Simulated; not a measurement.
System: rock-salt AgBr. Method: r²SCAN0 (plane waves, PAW).

Numerical settings: plane-wave cutoff 600 eV, 6×6×6 k mesh, no spin polarisation, scalar-relativistic PAW data made under PBE.

Cell (relaxed at this level):

AgBr is modelled in the cubic space group Fm-3m (No. 225), the rock salt structure, Pearson symbol cF8. Conventional cell: a = 5.795 Å, b = 5.795 Å, c = 5.795 Å, α = 90.00°, β = 90.00°, γ = 90.00°. Ag on 4a has 6 Br at 2.898 Å (octahedral). Br on 4b is coordinated by 6 Ag at 2.898 Å (octahedral). (Neighbours: up to the widest gap in distance over summed covalent radii, below 1.35, at either atom; cation-cation and far metal-metal contacts left out.)
(The calculation used a cell of 2 atoms; values per cell refer to that cell.)

Question: Predict the elastic constant C44, Voigt–Reuss–Hill shear modulus (Hill average), Voigt–Reuss–Hill bulk modulus, Poisson ratio, elastic constant C11 and elastic constant C12.

Answer: 
- elastic constant C44: 8.31 GPa
- Voigt–Reuss–Hill shear modulus (Hill average): 10.7 GPa
- Voigt–Reuss–Hill bulk modulus: 43.9 GPa
- Poisson ratio: 0.388
- elastic constant C11: 64.5 GPa
- elastic constant C12: 33.6 GPa

Measured, for comparison: elastic constant C44 7.65 GPa, elastic constant C11 63.1 GPa, elastic constant C12 34.1 GPa (195 K, not corrected to a static lattice; as tabulated in Jochym and Parlinski (2001), arXiv:1301.6254). Computed (rounded) less measured: elastic constant C44 +9 %, elastic constant C11 +2 %, elastic constant C12 -1 %. A static lattice is as a rule a little smaller and stiffer than an uncorrected measurement, which narrows the difference in the elastic constant C44, elastic constant C11 and would widen misses of the other sign.

Elastic constants are with the ions relaxed.

Static lattice: no zero-point or thermal effects.
